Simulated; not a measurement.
**SiN+ (triplet): correlated methods under varied settings**

Aim: run SiN+ (triplet) at one geometry under a spread of methods and options, and see what each costs and gives.

Program: an electronic-structure code, Gaussian basis. Level of theory: the settings change from run to run. These are calculated values, not measurements.

19 further runs of the same task are left out: 1 for a mislabelled method, 6 that didn't finish, 12 set aside as unsound or not needed.

## Step 1: The geometry

The geometry is a PBE0/def2-TZVP stationary point (not a proven minimum) of the parent state, kept for this charge and spin.

2 atoms, charge 1, spin multiplicity 3.

Atoms are counted from 1 here; the program's logs count them from 0.

Bond lengths: Si1–N2 1.889 Å.

## Step 2: MP2 on UHF/STO-3G

The input, in.yaml:

```yaml
crystal:
  periodic: [false, false, false]
  atoms:
    - {symbol: Si, position_ang: [0.000000, 0.000000, 0.000000]}
    - {symbol: N, position_ang: [0.000000, 0.000000, 1.889128]}
basis:
  gaussian: {orbitals: STO-3G, fitting: {mean_field: def2-universal-jkfit}}
total_charge: 1
magnetization: {spin_polarized: true, initial_magnetization: 2}
correlation: {method: mp2, electrons: valence}
```

On the command line:

```console
dft run in.yaml --threads 1 --pin off --events-out ev --progress --plain --max-ram 2393MiB
```

Log:

```text
Functional definition: HF
  name "HF"
  cite "Fock, Z. Phys. 61, 126 (1930) doi:10.1007/BF01340294"
  parent pbe
  exchange = exact_x
  correlation = 0
205 factors; integrals over basis functions are off by at most 7.5e-3 eV
mean field evaluation 1: about -9214.4356 eV, gradient 2.9e1 eV
mean field evaluation 2: about -9197.1450 eV, gradient 6.0e1 eV
mean field evaluation 4: about -9224.4517 eV, gradient 2.5e0 eV
mean field evaluation 8: about -9224.1304 eV, gradient 4.2e0 eV
mean field evaluation 16: about -9226.1110 eV, gradient 2.7e-6 eV
mean field evaluation 32: about -9225.8636 eV, gradient 5.7e0 eV
mean field evaluation 64: about -9224.0965 eV, gradient 3.3e0 eV
mean field evaluation 96: about -9224.8924 eV, gradient 2.5e0 eV
mean field -9226.25838661 eV, -339.0587419255 hartree, gradient 8.1e-6 eV, S^2 2.048778; 7 other end points of the search recorded, 0 dependent functions left out
6 core orbitals not correlated: weight in the atoms' cores, before any rotation towards them, 1.000 or more for the frozen orbitals, at most 0.000 for the correlated occupied ones
reference -9226.25838661 eV, -339.0587419255 hartree; 5, 3 occupied and 3, 5 virtual orbitals, 205 factors
second order -1.13466316 eV of doubles, -0.00000000 eV of singles
Total energy: -9227.39304978 eV, -339.1004400277 hartree
```

Run time: 0.18 s. Hardware: 1 thread of Arm Neoverse V2, shared host.

From the report: ⟨S²⟩ of the determinant 2.049 (pure triplet: 2.00).

## Step 3: BCCD(T) on ROHF/6-31G*

The input, in.yaml:

```yaml
crystal:
  periodic: [false, false, false]
  atoms:
    - {symbol: Si, position_ang: [0.000000, 0.000000, 0.000000]}
    - {symbol: N, position_ang: [0.000000, 0.000000, 1.889128]}
basis:
  gaussian: {orbitals: "6-31G*"}
total_charge: 1
magnetization: {spin_polarized: false, initial_magnetization: 2}
correlation: {method: bccd_t, electrons: outside_noble_gas}
```

Same command.

Log, shortened:

```text
Functional definition: HF
  name "HF"
  cite "Fock, Z. Phys. 61, 126 (1930) doi:10.1007/BF01340294"
  parent pbe
[...]
302 factors; integrals over basis functions are off by at most 9.8e-4 eV
[...]
mean field -9332.16426709 eV, -342.9507112473 hartree, gradient 2.3e-6 eV, S^2 2.000000; 8 other end points of the search recorded, 0 dependent functions left out
[...]
determinant -9332.16426709 eV, -342.9507112473 hartree, with singles and doubles -9337.33112641 eV, -343.1405898250 hartree
determinant -9330.95493711 eV, -342.9062691905 hartree, with singles and doubles -9336.69864078 eV, -343.1173464070 hartree
6 core orbitals not correlated: weight in the atoms' cores, before any rotation towards them, 1.000 or more for the frozen orbitals, at most 0.000 for the correlated occupied ones
reference -9332.16426709 eV, -342.9507112473 hartree; 5, 3 occupied and 23, 25 virtual orbitals, 302 factors
second order -4.15441016 eV of doubles, -0.09135126 eV of singles
cycle   1  -5.15191911 eV  change    1.5e-2 eV  update   1.2e-2
[...]
cycle  10  -5.14793892 eV  change    3.0e-6 eV  update   4.1e-6
perturbative correction -0.16332541 eV, -0.0060020983 hartree
Total energy: -9337.47553142 eV, -343.1458966114 hartree
```

Run time: 1.4 s. Hardware: 1 thread of Arm Neoverse V2, shared host.

From the report: correlation -5.3113 eV; largest double amplitude 0.06.

## Step 4: CCSD(T) on UHF/def2-SVPD

The input, in.yaml:

```yaml
crystal:
  periodic: [false, false, false]
  atoms:
    - {symbol: Si, position_ang: [0.000000, 0.000000, 0.000000]}
    - {symbol: N, position_ang: [0.000000, 0.000000, 1.889128]}
basis:
  gaussian: {orbitals: def2-SVPD}
total_charge: 1
magnetization: {spin_polarized: true, initial_magnetization: 2}
correlation: {method: ccsd_t, electrons: valence}
accuracy: high
output: {forces: true}
```

The command is unchanged.

Log, shortened:

```text
Functional definition: HF
  name "HF"
  cite "Fock, Z. Phys. 61, 126 (1930) doi:10.1007/BF01340294"
  parent pbe
[...]
769 factors; integrals over basis functions are off by at most 3.7e-9 eV
[...]
mean field -9329.03003920 eV, -342.8355304970 hartree, gradient 1.9e-8 eV, S^2 2.023105; 16 other end points of the search recorded, 0 dependent functions left out
determinant -9329.03003920 eV, -342.8355304970 hartree, with singles and doubles -9334.19762069 eV, -343.0254356138 hartree
determinant -9328.55150217 eV, -342.8179445856 hartree, with singles and doubles -9333.60359059 eV, -343.0036054103 hartree
determinant -9326.21783606 eV, -342.7321839378 hartree, with singles and doubles -9330.83844049 eV, -342.9019880186 hartree
determinant -9326.16848075 eV, -342.7303701636 hartree, with singles and doubles -9330.73562138 eV, -342.8982094861 hartree
6 core orbitals not correlated: weight in the atoms' cores, before any rotation towards them, 1.000 or more for the frozen orbitals, at most 0.000 for the correlated occupied ones
reference -9329.03003920 eV, -342.8355304970 hartree; 5, 3 occupied and 33, 35 virtual orbitals, 769 factors
second order -4.22605858 eV of doubles, -0.00000000 eV of singles
cycle   1  -5.15434469 eV  change   -1.3e-1 eV  update   2.2e-2
[...]
cycle  24  -5.17387888 eV  change   1.4e-10 eV  update  4.4e-10
perturbative correction -0.17183261 eV, -0.0063147320 hartree
[...]
Total energy: -9334.37575069 eV, -343.0319817707 hartree
Atom 0 at     0.000000     0.000000     0.000000 Å, force     0.000000     0.000000     1.038935 eV/Å
Atom 1 at     0.000000     0.000000     1.889128 Å, force    -0.000000    -0.000000    -1.038935 eV/Å
Dipole moment:     0.000000     0.000000    -0.617315 e Å
```

Run time: 10 s. Hardware: 1 thread of Arm Neoverse V2, shared host.

From the report: ⟨S²⟩ of the determinant 2.023 (pure triplet: 2.00); correlation -5.3457 eV; T1 0.029; largest double amplitude 0.07.

## Step 5: CCSD on ROHF/6-31++G**

The input, in.yaml:

```yaml
crystal:
  periodic: [false, false, false]
  atoms:
    - {symbol: Si, position_ang: [0.000000, 0.000000, 0.000000]}
    - {symbol: N, position_ang: [0.000000, 0.000000, 1.889128]}
basis:
  gaussian: {orbitals: "6-31++G**"}
total_charge: 1
magnetization: {spin_polarized: false, initial_magnetization: 2}
correlation: {method: ccsd, electrons: all, diis_vectors: 12}
accuracy: high
output: {forces: true}
```

The command is unchanged.

Log, shortened:

```text
Functional definition: HF
  name "HF"
  cite "Fock, Z. Phys. 61, 126 (1930) doi:10.1007/BF01340294"
  parent pbe
[...]
695 factors; integrals over basis functions are off by at most 3.6e-9 eV
[...]
mean field -9332.19035234 eV, -342.9516698626 hartree, gradient 2.3e-8 eV, S^2 2.000000; 8 other end points of the search recorded, 0 dependent functions left out
[...]
determinant -9332.19035234 eV, -342.9516698626 hartree, with singles and doubles -9337.77283736 eV, -343.1568224030 hartree
determinant -9330.99709732 eV, -342.9078185496 hartree, with singles and doubles -9337.14709495 eV, -343.1338267940 hartree
reference -9332.19035234 eV, -342.9516698626 hartree; 11, 9 occupied and 31, 33 virtual orbitals, 695 factors
second order -4.61552706 eV of doubles, -0.09407286 eV of singles
cycle   1  -5.59099616 eV  change   -2.7e-1 eV  update   2.1e-2
[...]
cycle  23  -5.61362607 eV  change    1.1e-9 eV  update  7.2e-10
[...]
Total energy: -9337.80397840 eV, -343.1579668155 hartree
Atom 0 at     0.000000     0.000000     0.000000 Å, force    -0.000000    -0.000000     1.406991 eV/Å
Atom 1 at     0.000000     0.000000     1.889128 Å, force     0.000000     0.000000    -1.406991 eV/Å
Dipole moment:    -0.000000    -0.000000    -0.674492 e Å
```

Wall time 11 s (1 thread of Arm Neoverse V2, shared host).

From the report: correlation -5.6136 eV; T1 0.020; largest double amplitude 0.06.

## Step 6: CCSDTQ on UHF/STO-3G

The input, in.yaml:

```yaml
crystal:
  periodic: [false, false, false]
  atoms:
    - {symbol: Si, position_ang: [0.000000, 0.000000, 0.000000]}
    - {symbol: N, position_ang: [0.000000, 0.000000, 1.889128]}
basis:
  gaussian: {orbitals: STO-3G}
total_charge: 1
magnetization: {spin_polarized: true, initial_magnetization: 2}
correlation: {method: ccsdtq, electrons: outside_noble_gas, diis_vectors: 12}
output: {forces: true}
```

The command is unchanged.

Log, shortened:

```text
Functional definition: HF
  name "HF"
  cite "Fock, Z. Phys. 61, 126 (1930) doi:10.1007/BF01340294"
  parent pbe
[...]
222 factors; integrals over basis functions are off by at most 2.5e-8 eV
[...]
mean field -9226.24817650 eV, -339.0583667106 hartree, gradient 1.8e-6 eV, S^2 2.048803; 10 other end points of the search recorded, 0 dependent functions left out
determinant -9226.24817650 eV, -339.0583667106 hartree, with singles and doubles -9228.09701109 eV, -339.1263101287 hartree
determinant -9226.10092921 eV, -339.0529554727 hartree, with singles and doubles -9227.64253583 eV, -339.1096084710 hartree
determinant -9224.44592429 eV, -338.9921351637 hartree, with singles and doubles -9227.42840462 eV, -339.1017392940 hartree
determinant -9223.56018919 eV, -338.9595849991 hartree, with singles and doubles -9225.11449629 eV, -339.0167047314 hartree
[...]
determinant -9226.24817650 eV, -339.0583667106 hartree, with singles and doubles -9228.09577834 eV, -339.1262648261 hartree
determinant -9226.10092921 eV, -339.0529554727 hartree, with singles and doubles -9227.78048664 eV, -339.1146780698 hartree
6 core orbitals not correlated: weight in the atoms' cores, before any rotation towards them, 1.000 or more for the frozen orbitals, at most 0.000 for the correlated occupied ones
reference -9226.24817650 eV, -339.0583667106 hartree; 5, 3 occupied and 3, 5 virtual orbitals, 222 factors
second order -1.13462414 eV of doubles, -0.00000000 eV of singles
cycle   1  -1.47919933 eV  change   -3.4e-1 eV  update   8.7e-2
[...]
cycle  24  -1.94578901 eV  change    7.2e-8 eV  update   3.9e-8
[...]
Total energy: -9228.19396550 eV, -339.1298731377 hartree
Atom 0 at     0.000000     0.000000     0.000000 Å, force     0.000000     0.000000    -0.066135 eV/Å
Atom 1 at     0.000000     0.000000     1.889128 Å, force    -0.000000    -0.000000     0.066135 eV/Å
Dipole moment:    -0.000000    -0.000000    -0.526057 e Å
```

Wall time 38 s (1 thread of Arm Neoverse V2, shared host).

From the report: ⟨S²⟩ of the determinant 2.049 (pure triplet: 2.00); correlation -1.9458 eV; T1 0.039; largest double amplitude 0.12.

## Step 7: The runs in one table

```csv
level,correlated,functions,energy (eV),time
MP2 on UHF/STO-3G,valence,14,-9227.3930,0.18 s
BCCD(T) on ROHF/6-31G*,outside noble gas,34,-9337.4755,1.4 s
CCSD(T) on UHF/def2-SVPD,valence,44,-9334.3758,10 s
CCSD on ROHF/6-31++G**,all,42,-9337.8040,11 s
CCSDTQ on UHF/STO-3G,outside noble gas,14,-9228.1940,38 s
```

## Step 8: Outcome

| quantity | value |
| --- | --- |
| runs | 5 |
| quickest | MP2 on UHF/STO-3G, 0.18 s |
| slowest | CCSDTQ on UHF/STO-3G, 38 s |

Total energies in different bases, with other cores or another treatment of relativity can't be set against each other. CCSDTQ on UHF/STO-3G took 211 times as long as MP2 on UHF/STO-3G; the jobs differ in more than the method.
